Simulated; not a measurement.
## Rock-salt SnTe (cubic form, which distorts at low temperature)

These are PBE0+SOC (plane waves, PAW) values and carry that method's errors.

Settings: plane-wave cutoff 460 eV, 6×6×6 k mesh, Fermi–Dirac smearing 0.01 eV, PAW data made under PBE.

Cell: measured lattice: a = b = c = 6.3160 Å, α = β = γ = 90.00°.

```
Quantity                                        Value
---------------  ------------------------------------
band gap         0.42 eV (on the SCF k mesh) (direct)
direct gap at Γ                               6.19 eV
```

Measured, for comparison: band gap 0.3 eV (4 K, zero-point motion not removed, bulk gap, ARPES or transport; rounded; as tabulated in Ando (2013), arXiv:1304.5693).

Note: symmetry holds this phase in the static calculation, where it need not be a minimum; cell and atoms aren't relaxed at this level (pressure 1.2 GPa).

Static lattice: no zero-point or thermal effects.
